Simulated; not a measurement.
# CH2FN: reading failed and doubtful runs

Aim: try 3 inputs for CH2FN as typed, read how each ends, and find what has to change.

Method: the settings change from run to run; program: unnamed code, Gaussian basis.

## 1. The relaxed structure

The geometry comes from an earlier relaxation with PBE0-D4 in a triple-zeta def2 set; it is a stationary point.

SMILES `N=CF`, 5 atoms, charge 0, spin multiplicity 1.

Atoms are counted from 1 here; the program's logs count them from 0.

Bond lengths: N1–C2 1.242 Å, N1–H4 1.016 Å, C2–F3 1.329 Å, C2–H5 1.092 Å. Angles: C2–N1–H4 110.6°, N1–C2–F3 120.0°, N1–C2–H5 129.8°, F3–C2–H5 110.2°.

## 2. Input 1

Input file in.yaml:

```yaml
crystal:
  periodic: [false, false, false]
  atoms:
    - {symbol: N, position_ang: [-0.503940, -0.272637, -0.307859]}
    - {symbol: C, position_ang: [0.177881, -0.024168, 0.082373]}
    - {symbol: F, position_ang: [0.869712, -0.530906, 0.364569]}
    - {symbol: H, position_ang: [-0.940757, 0.219861, -0.467107]}
    - {symbol: H, position_ang: [0.402388, 0.591585, 0.285315]}
basis:
  gaussian: {orbitals: def2-mTZVPP}
magnetization: {spin_polarized: true, initial_magnetization: 2}
hamiltonian: {xc: {name: r2SCAN50}, dispersion: d4, pseudopotentials: {relativity: scalar}}
```

Started as:

```console
dft run in.yaml --threads 2 --pin off --events-out ev --progress --plain --max-ram 4352MiB
```

What it wrote:

```text
Functional definition: r2SCAN50
  name "r2SCAN50"
  cite "Bursch, Neugebauer, Ehlert & Grimme, J. Chem. Phys. 156, 134105 (2022) doi:10.1063/5.0086040"
  cite "Furness, Kaplan, Ning, Perdew & Sun, J. Phys. Chem. Lett. 11, 8208 (2020) doi:10.1021/acs.jpclett.0c02405"
  cite "Furness, Kaplan, Ning, Perdew & Sun, J. Phys. Chem. Lett. 11, 9248 (2020) doi:10.1021/acs.jpclett.0c03077"
  parent r2scan
  parameter a = 0.5
  parameter k0 = 0.174
  parameter k1 = 0.065
  parameter a1 = 4.9479
  exchange = (1 - a)*r2scan_x(k0 = k0, k1 = k1, a1 = a1) + a*exact_x
  correlation = r2scan_c
710 factors; their error is unknown
mean field evaluation 1: about -5209.1948 eV, gradient 6.1e1 eV
mean field evaluation 2: about -5211.4908 eV, gradient 5.9e1 eV
mean field evaluation 4: about -5223.4849 eV, gradient 6.6e0 eV
mean field evaluation 8: about -5223.7700 eV, gradient 2.1e-1 eV
mean field evaluation 16: about -5223.8186 eV, gradient 2.7e-3 eV
mean field -5223.81863504 eV, -191.9717940064 hartree, gradient 6.4e-5 eV, S^2 2.005514; 2 other end points of the search recorded, 0 dependent functions left out
reference -5223.81863970 eV, -191.9717941774 hartree; 13, 11 occupied and 64, 66 virtual orbitals, 710 factors
Total energy: -5223.83094120 eV, -191.9722462494 hartree
Relativity: scalar
```

It took 2.7 s on 2 threads of Arm Neoverse V2, shared host.

What is wrong: The run converged, but a converged run isn't a right one. The geometry is squeezed well below its size. The shortest distance is 0.68 Å (N1–H4), against 1.02 Å in the relaxed molecule. It also asks for charge 0 and multiplicity 3, another species or state than the molecule above. Its energy is no property of the relaxed molecule. Fix: use the relaxed coordinates, and set charge and spin to those of the species named.

## 3. Input 2

Input file in.yaml:

```yaml
crystal:
  periodic: [false, false, false]
  atoms:
    - {symbol: N, position_ang: [-0.719915, -0.454394, -0.439799]}
    - {symbol: C, position_ang: [0.296468, -0.034526, 0.137289]}
    - {symbol: F, position_ang: [1.242446, -0.884843, 0.520813]}
    - {symbol: H, position_ang: [-1.343939, 0.314087, -0.667296]}
    - {symbol: H, position_ang: [0.574840, 0.985975, 0.407593]}
basis:
  gaussian: {orbitals: def2-SVPD, final_grid: {core_spheres: 8, valence_spheres: 7, degree: 23}}
hamiltonian: {xc: {name: PBE0}, dispersion: d2}
accuracy: high
output: {forces: true}
```

Launched as before.

What it wrote:

```text
Error: YAML parse error: error: line 11 column 45: hamiltonian.dispersion: `d2` is not `none`, `rvv10`, `d3bj`, `d3bjatm`, `d4` or a map `{method: …, s8: …, a1: …, a2_bohr: …}` (numbers without units, a2 in bohr) or `{method: …, functional: …}`
  --> <input>:11:45
   |
 9 | basis:
10 |   gaussian: {orbitals: def2-SVPD, final_grid: {core_spheres: 8, valence_spheres: 7, degree: 23}}
11 | hamiltonian: {xc: {name: PBE0}, dispersion: d2}
   |                                             ^ hamiltonian.dispersion: `d2` is not `none`, `rvv10`, `d3bj`, `d3bjatm`, `d4` or a map `{method: …, s8: …, a1: …, a2_bohr: …}` (numbers without units, a2 in bohr) or `{method: …, functional: …}`
12 | accuracy: high
13 | output: {forces: true}
   |
```

Run time: 0.05 s. Hardware: 2 threads of Arm Neoverse V2, shared host.

What is wrong: The program refused the input. d2 isn't among the dispersion terms that the program offers. Cure: name d3bj, d3bjatm, d4 or rvv10, or leave the key out.

## 4. Input 3

Input file in.yaml:

```yaml
crystal:
  periodic: [false, false, false]
  atoms:
    - {symbol: N, position_ang: [-0.719915, -0.454394, -0.439799]}
    - {symbol: C, position_ang: [0.296468, -0.034526, 0.137289]}
    - {symbol: F, position_ang: [1.242446, -0.884843, 0.520813]}
    - {symbol: H, position_ang: [-1.343939, 0.314087, -0.667296]}
    - {symbol: H, position_ang: [0.574840, 0.985975, 0.407593]}
basis:
  gaussian: {orbitals: x2c-TZVPPall}
hamiltonian: {xc: {name: B3LYP-D3}}
```

Launched as before.

What it wrote:

```text
Error: YAML parse error: error: line 11 column 19: hamiltonian.xc: no functional is named "B3LYP-D3"; the names, which are not case-sensitive, are SVWN5, SPW92, PBE, PBE0, PBEsol, revPBE, revPBE0, RPBE, rPW86-PBE, HSE06, wPBEh, LC-wPBE, HISS, HF, BLYP, B3LYP, B3LYP5, BHLYP, CAM-B3LYP, r2SCAN, r2SCANh, r2SCAN0, r2SCAN50, B97, wB97, wB97X, wB97X-V, B97M-V, wB97M-V, B2PLYP, B2GP-PLYP, PBE0-DH, PBE-QIDH
  --> <input>:11:19
   |
 9 | basis:
10 |   gaussian: {orbitals: x2c-TZVPPall}
11 | hamiltonian: {xc: {name: B3LYP-D3}}
   |                   ^ hamiltonian.xc: no functional is named "B3LYP-D3"; the names, which are not case-sensitive, are SVWN5, SPW92, PBE, PBE0, PBEsol, revPBE, revPBE0, RPBE, rPW86-PBE, HSE06, wPBEh, LC-wPBE, HISS, HF, BLYP, B3LYP, B3LYP5, BHLYP, CAM-B3LYP, r2SCAN, r2SCANh, r2SCAN0, r2SCAN50, B97, wB97, wB97X, wB97X-V, B97M-V, wB97M-V, B2PLYP, B2GP-PLYP, PBE0-DH, PBE-QIDH
```

Wall time 0.05 s (2 threads of Arm Neoverse V2, shared host).

What is wrong: Refused before any calculation. The method's name isn't one that the program takes here. Fix: name a functional that the program knows.

## 5. How the tries ended

```
input                  level      ended                                                        cause    time
    1   r2SCAN50/def2-mTZVPP  converged                 the geometry is squeezed well below its size   2.7 s
    2         PBE0/def2-SVPD    refused  d2 isn't among the dispersion terms that the program offers  0.05 s
    3  B3LYP-D3/x2c-TZVPPall    refused      the method's name isn't one that the program takes here  0.05 s
```

In words: 1 converged, 2 refused. A refusal costs next to no computing time. The dangerous case is the input that converges on a wrong geometry, charge, spin, basis or grid: often only a look at the input shows it.
